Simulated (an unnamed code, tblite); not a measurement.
# The cluster B2F: which spin state is lowest

Aim: set other spin states of the cluster B2F against its doublet, on many levels of theory.

Computed with the unnamed code, Gaussian basis. Level: as each input shows.

Plan: quartet, relaxed (GFN1-xTB, GFN2-xTB, PBE0-D4/def2-TZVP, PBE-D4/def2-TZVP, r2SCAN-D4/def2-TZVP, B97M-V/def2-TZVP, B3LYP-D4/def2-TZVP, LC-ωPBE/def2-TZVP, B2PLYP/def2-TZVP, HSE06-D4/def2-TZVP, HF/STO-3G, CCSD(T)/def2-TZVPP, MP2/def2-TZVP, RPA/def2-TZVP); the doublet's energies come from earlier runs.

### 1 The geometry

The doublet was relaxed beforehand with PBE0-D4/def2-TZVP. At that level it is the lowest of the isomers that a small search found.

3 atoms, charge 0, spin multiplicity 2.

Atoms are counted from 1 here; the program's logs count them from 0.

Bond lengths: B1–B2 1.561 Å, B1–F3 1.281 Å. Angles: B2–B1–F3 164.1°.

### 2 Relaxing the quartet

in.yaml reads:

```yaml
crystal:
  periodic: [false, false, false]
  atoms:
    - {symbol: B, position_ang: [-0.152483, -0.017738, 0.045834]}
    - {symbol: B, position_ang: [0.683741, -0.607174, -1.133244]}
    - {symbol: F, position_ang: [-0.531258, 0.624913, 1.087420]}
basis:
  gaussian: {orbitals: def2-TZVP}
magnetization: {spin_polarized: true, initial_magnetization: 3}
hamiltonian: {xc: pbe0, dispersion: d4}
scf: {omitted_lower_state_checks: [starts]}
output: {orbitals: {seedname: orbitals}}
relax: {f_tol: 0.02, max_steps: 100}
```

Started as:

```
$ dft run in.yaml --threads 4 --pin off --events-out ev --progress --plain --max-ram 3916MiB
```

Output (excerpt; [...] marks lines left out):

```text
Functional definition: PBE0
  name "PBE0"
  cite "Adamo & Barone, J. Chem. Phys. 110, 6158 (1999) doi:10.1063/1.478522"
  cite "Perdew, Burke & Ernzerhof, Phys. Rev. Lett. 77, 3865 (1996) doi:10.1103/PhysRevLett.77.3865"
  parent pbe
[...]
494 factors; their error is unknown
[...]
mean field -4062.47262859 eV, -149.2931154579 hartree, gradient 3.4e-5 eV, S^2 3.752079; 0 other end points of the search recorded, 0 dependent functions left out
[...]
reference -4062.47265765 eV, -149.2931165259 hartree; 11, 8 occupied and 82, 85 virtual orbitals, 494 factors
relax step   1: F+E_penalty+E_count = -4062.50424890 eV  Δ(F+E_penalty+E_count) = +0.000e0 eV  max|allowed force component| = 1.377e0 eV/Å  Δτ_max = 0.0000 Å  (26 SCF iters, accepted)
[...]
relax step   4: F+E_penalty+E_count = -4062.60770515 eV  Δ(F+E_penalty+E_count) = -1.154e-3 eV  max|allowed force component| = 3.772e-1 eV/Å  Δτ_max = 0.0201 Å  (31 SCF iters, accepted)
[...]
relax step   5: F+E_penalty+E_count = -4062.60989826 eV  Δ(F+E_penalty+E_count) = -2.193e-3 eV  max|allowed force component| = 5.696e-3 eV/Å  Δτ_max = 0.0065 Å  (32 SCF iters, accepted)
[...]
494 factors; their error is unknown
mean field -4062.57824206 eV, -149.2969966813 hartree, gradient 2.3e-5 eV, S^2 3.751577; 0 other end points of the search recorded, 0 dependent functions left out
[...]
reference -4062.57827135 eV, -149.2969977578 hartree; 11, 8 occupied and 82, 85 virtual orbitals, 494 factors
Total energy: -4062.60992756 eV, -149.2981611018 hartree
Atom 0 at    -0.033866     0.033794     0.061159 Å, force    -0.002406     0.003401     0.005696 eV/Å
Atom 1 at     0.625686    -0.627149    -1.133656 Å, force     0.001410    -0.001866    -0.003167 eV/Å
Atom 2 at    -0.591820     0.593356     1.072507 Å, force     0.000996    -0.001535    -0.002530 eV/Å
Dipole moment:    -0.056780     0.056876     0.102828 e Å
Checks for a lower state left out: starts
```

Run time: 3.1 s. Hardware: 4 threads of Arm Neoverse V1, shared host.

The steps of the relaxation:

| step | energy from step 1 (eV) | largest force component (eV/Å) |
| --- | --- | --- |
| 1 | 0.0000 | 1.3769 |
| 2 | -0.0618 | 0.6901 |
| 3 | -0.1023 | 0.3619 |
| 4 | -0.1035 | 0.3772 |
| 5 | -0.1056 | 0.0057 |

Distances of close pairs at the start and the end, largest changes first:

| bond | before (Å) | after (Å) | change (Å) |
| --- | --- | --- | --- |
| B1–B2 | 1.561 | 1.516 | -0.045 |
| B1–F3 | 1.281 | 1.283 | +0.002 |

### 3 Quartet, GFN1-xTB

Tight binding, by tblite at 300 K electronic temperature and without a spin-polarisation term:

```python
tblite.interface.Calculator('GFN1-xTB', numbers, positions, charge=0, uhf=3).singlepoint()
```

Energy -211.5928 eV.

### 4 Quartet, GFN2-xTB

Tight binding, by tblite at 300 K electronic temperature and without a spin-polarisation term:

```python
tblite.interface.Calculator('GFN2-xTB', numbers, positions, charge=0, uhf=3).singlepoint()
```

Energy -190.5918 eV.

### 5 Quartet, PBE0-D4/def2-TZVP

start.molden holds the orbitals of an earlier run on this state, given as this run's starting guess.

in.yaml reads:

```yaml
crystal:
  periodic: [false, false, false]
  atoms:
    - {symbol: B, position_ang: [-0.033866, 0.033794, 0.061159]}
    - {symbol: B, position_ang: [0.625686, -0.627149, -1.133656]}
    - {symbol: F, position_ang: [-0.591820, 0.593356, 1.072507]}
basis:
  gaussian: {orbitals: def2-TZVP, initial_orbitals: start.molden}
magnetization: {spin_polarized: true, initial_magnetization: 3}
hamiltonian: {xc: pbe0, dispersion: d4}
output: {orbitals: {seedname: orbitals}}
```

Launched as before.

Output:

```text
Functional definition: PBE0
  name "PBE0"
  cite "Adamo & Barone, J. Chem. Phys. 110, 6158 (1999) doi:10.1063/1.478522"
  cite "Perdew, Burke & Ernzerhof, Phys. Rev. Lett. 77, 3865 (1996) doi:10.1103/PhysRevLett.77.3865"
  parent pbe
  parameter a = 0.25
  parameter kappa = 0.804
  parameter beta = 0.06672455060314922
  exchange = (1 - a)*pbe_x(kappa = kappa, mu = beta*pi^2/3) + a*exact_x
  correlation = pbe_c(beta = beta)
494 factors; their error is unknown
mean field evaluation 1: about -4062.5633 eV, gradient 9.3e-2 eV
mean field evaluation 2: about -4062.5782 eV, gradient 6.0e-5 eV
mean field evaluation 4: about -4061.7449 eV, gradient 1.6e1 eV
mean field evaluation 8: about -4062.5632 eV, gradient 1.2e-1 eV
mean field evaluation 16: about -4062.5782 eV, gradient 5.3e-5 eV
mean field -4062.57824207 eV, -149.2969966815 hartree, gradient 6.0e-5 eV, S^2 3.751577; 1 other end points of the search recorded, 0 dependent functions left out
reference -4062.57827136 eV, -149.2969977580 hartree; 11, 8 occupied and 82, 85 virtual orbitals, 494 factors
Total energy: -4062.60992756 eV, -149.2981611020 hartree
```

Wall time 0.55 s (4 threads of Arm Neoverse V1, shared host).

Report: HOMO -6.77 eV, LUMO -2.40 eV (over both spins); ⟨S²⟩ 3.752 (pure: 3.75).

### 6 Quartet, PBE-D4/def2-TZVP

in.yaml: that of step 5 with these lines changed.

```diff
@@ -9,3 +9,4 @@
 magnetization: {spin_polarized: true, initial_magnetization: 3}
-hamiltonian: {xc: pbe0, dispersion: d4}
+hamiltonian: {xc: pbe, dispersion: d4}
+scf: {omitted_lower_state_checks: [starts]}
 output: {orbitals: {seedname: orbitals}}
```

Launched as before.

Output:

```text
Functional definition: PBE
  name "PBE"
  cite "Perdew, Burke & Ernzerhof, Phys. Rev. Lett. 77, 3865 (1996) doi:10.1103/PhysRevLett.77.3865"
  parent pbe
  parameter kappa = 0.804
  parameter beta = 0.06672455060314922
  exchange = pbe_x(kappa = kappa, mu = beta*pi^2/3)
  correlation = pbe_c(beta = beta)
these checks for a lower state are left out or cut short: starts
494 factors; their error is unknown
mean field evaluation 1: about -4062.2580 eV, gradient 4.7e0 eV
mean field evaluation 2: about -4062.3128 eV, gradient 6.5e-2 eV
mean field evaluation 4: about -4062.3094 eV, gradient 8.4e-5 eV
mean field evaluation 8: about -4062.3094 eV, gradient 9.5e-6 eV
mean field -4062.30940395 eV, -149.2871170630 hartree, gradient 9.5e-6 eV, S^2 3.751591; 0 other end points of the search recorded, 0 dependent functions left out
reference -4062.30944314 eV, -149.2871185030 hartree; 11, 8 occupied and 82, 85 virtual orbitals, 494 factors
Total energy: -4062.34780174 eV, -149.2885281558 hartree
Checks for a lower state left out: starts
```

Run time: 0.5 s. Hardware: 4 threads of Arm Neoverse V1, shared host.

From the report: HOMO -5.63 eV, LUMO -3.46 eV (over both spins); ⟨S²⟩ 3.752 (pure: 3.75).

### 7 Quartet, r2SCAN-D4/def2-TZVP

in.yaml: that of step 6 with these lines changed.

```diff
@@ -9,3 +9,3 @@
 magnetization: {spin_polarized: true, initial_magnetization: 3}
-hamiltonian: {xc: pbe, dispersion: d4}
+hamiltonian: {xc: r2scan, dispersion: d4}
 scf: {omitted_lower_state_checks: [starts]}
```

The command is unchanged.

Output:

```text
Functional definition: r2SCAN
  name "r2SCAN"
  cite "Furness, Kaplan, Ning, Perdew & Sun, J. Phys. Chem. Lett. 11, 8208 (2020) doi:10.1021/acs.jpclett.0c02405"
  cite "Furness, Kaplan, Ning, Perdew & Sun, J. Phys. Chem. Lett. 11, 9248 (2020) doi:10.1021/acs.jpclett.0c03077"
  parent r2scan
  parameter k0 = 0.174
  parameter k1 = 0.065
  parameter a1 = 4.9479
  exchange = r2scan_x(k0 = k0, k1 = k1, a1 = a1)
  correlation = r2scan_c
these checks for a lower state are left out or cut short: starts
494 factors; their error is unknown
mean field evaluation 1: about -4065.2800 eV, gradient 2.6e0 eV
mean field evaluation 2: about -4065.2979 eV, gradient 2.3e-2 eV
mean field evaluation 4: about -4065.2945 eV, gradient 6.6e-5 eV
mean field evaluation 8: about -4065.2945 eV, gradient 2.1e-5 eV
mean field -4065.29447573 eV, -149.3968164277 hartree, gradient 2.1e-5 eV, S^2 3.752583; 0 other end points of the search recorded, 0 dependent functions left out
reference -4065.29449015 eV, -149.3968169573 hartree; 11, 8 occupied and 82, 85 virtual orbitals, 494 factors
Total energy: -4065.30272911 eV, -149.3971197338 hartree
Checks for a lower state left out: starts
```

Run time: 1.1 s. Hardware: 4 threads of Arm Neoverse V1, shared host.

Report: HOMO -5.93 eV, LUMO -2.90 eV (over both spins); ⟨S²⟩ 3.753 (pure: 3.75).

### 8 Quartet, B97M-V/def2-TZVP

in.yaml: that of step 7 with these lines changed.

```diff
@@ -9,3 +9,3 @@
 magnetization: {spin_polarized: true, initial_magnetization: 3}
-hamiltonian: {xc: r2scan, dispersion: d4}
+hamiltonian: {xc: {name: B97M-V}}
 scf: {omitted_lower_state_checks: [starts]}
```

Same command.

Output (excerpt; [...] marks lines left out):

```text
Functional definition: B97M-V
  name "B97M-V"
  cite "Mardirossian & Head-Gordon, J. Chem. Phys. 142, 074111 (2015) doi:10.1063/1.4907719"
  cite "Becke, J. Chem. Phys. 107, 8554 (1997) doi:10.1063/1.475007"
  cite "Vydrov & Van Voorhis, J. Chem. Phys. 133, 244103 (2010) doi:10.1063/1.3521275"
  # Of w^i u^j: cxij and so on, Table III.
[...]
  gx(w, u) = cx00 + cx01*u + cx02*u^2 + (cx10 + cx11*u)*w
  gss(w, u) = css00 + css02*u^2 + css10*w + (css32*w^3 + css42*w^4)*u^2
  gos(w, u) = cos00 + cos01*u + cos03*u^3 + cos10*w + cos32*w^3*u^2
[...]
      + integral(e_c_pw_mod_opposite_spin*gos(b97_w_opposite, b97_u_opposite)) + vv10(b, c)
[...]
494 factors; their error is unknown
[...]
mean field -4066.79629602 eV, -149.4520073054 hartree, gradient 2.4e-5 eV, S^2 3.752831; 0 other end points of the search recorded, 0 dependent functions left out
reference -4066.79634839 eV, -149.4520092299 hartree; 11, 8 occupied and 82, 85 virtual orbitals, 494 factors
Total energy: -4066.79634839 eV, -149.4520092299 hartree
Checks for a lower state left out: starts
```

Wall time 1.4 s (4 threads of Arm Neoverse V1, shared host).

HOMO -5.74 eV, LUMO -3.85 eV (over both spins); ⟨S²⟩ 3.753 (pure: 3.75).

### 9 Quartet, B3LYP-D4/def2-TZVP

in.yaml: that of step 8 with these lines changed.

```diff
@@ -9,3 +9,3 @@
 magnetization: {spin_polarized: true, initial_magnetization: 3}
-hamiltonian: {xc: {name: B97M-V}}
+hamiltonian: {xc: {name: B3LYP}, dispersion: d4}
 scf: {omitted_lower_state_checks: [starts]}
```

The command is unchanged.

Output (excerpt; [...] marks lines left out):

```text
Functional definition: B3LYP
  name "B3LYP"
  cite "Stephens, Devlin, Chabalowski & Frisch, J. Phys. Chem. 98, 11623 (1994) doi:10.1021/j100096a001"
  cite "Becke, Phys. Rev. A 38, 3098 (1988) doi:10.1103/PhysRevA.38.3098"
  cite "Lee, Yang & Parr, Phys. Rev. B 37, 785 (1988) doi:10.1103/PhysRevB.37.785"
  cite "Vosko, Wilk & Nusair, Can. J. Phys. 58, 1200 (1980) doi:10.1139/p80-159"
[...]
494 factors; their error is unknown
[...]
mean field -4067.15001788 eV, -149.4650063438 hartree, gradient 2.5e-5 eV, S^2 3.751160; 0 other end points of the search recorded, 0 dependent functions left out
reference -4067.15021489 eV, -149.4650135839 hartree; 11, 8 occupied and 82, 85 virtual orbitals, 494 factors
Total energy: -4067.21341671 eV, -149.4673362079 hartree
Checks for a lower state left out: starts
```

It took 0.5 s on 4 threads of Arm Neoverse V1, shared host.

Report: HOMO -6.40 eV, LUMO -2.92 eV (over both spins); ⟨S²⟩ 3.751 (pure: 3.75).

### 10 Quartet, LC-ωPBE/def2-TZVP

in.yaml: that of step 9 with these lines changed.

```diff
@@ -9,3 +9,3 @@
 magnetization: {spin_polarized: true, initial_magnetization: 3}
-hamiltonian: {xc: {name: B3LYP}, dispersion: d4}
+hamiltonian: {xc: {name: LC-wPBE}}
 scf: {omitted_lower_state_checks: [starts]}
```

The command is unchanged.

Output (excerpt; [...] marks lines left out):

```text
Functional definition: LC-wPBE
  name "LC-wPBE"
  cite "Vydrov & Scuseria, J. Chem. Phys. 125, 234109 (2006) doi:10.1063/1.2409292"
  cite "Heyd & Scuseria, J. Chem. Phys. 120, 7274 (2004) doi:10.1063/1.1668634"
  cite "Ernzerhof & Perdew, J. Chem. Phys. 109, 3313 (1998) doi:10.1063/1.476928"
  cite "Perdew, Burke & Ernzerhof, Phys. Rev. Lett. 77, 3865 (1996) doi:10.1103/PhysRevLett.77.3865"
  parent pbe
[...]
494 factors; their error is unknown
171 factors; integrals over basis functions are off by at most 5.4e-5 eV
[...]
mean field -4064.16790842 eV, -149.3554158424 hartree, gradient 9.9e-6 eV, S^2 3.752010; 0 other end points of the search recorded, 0 dependent functions left out
reference -4064.16790842 eV, -149.3554158427 hartree; 11, 8 occupied and 82, 85 virtual orbitals, 494 factors
Total energy: -4064.16790842 eV, -149.3554158427 hartree
Checks for a lower state left out: starts
```

Wall time 0.65 s (4 threads of Arm Neoverse V1, shared host).

HOMO -9.45 eV, LUMO 0.01 eV (over both spins); ⟨S²⟩ 3.752 (pure: 3.75).

(Continued in part 2 of 2.)
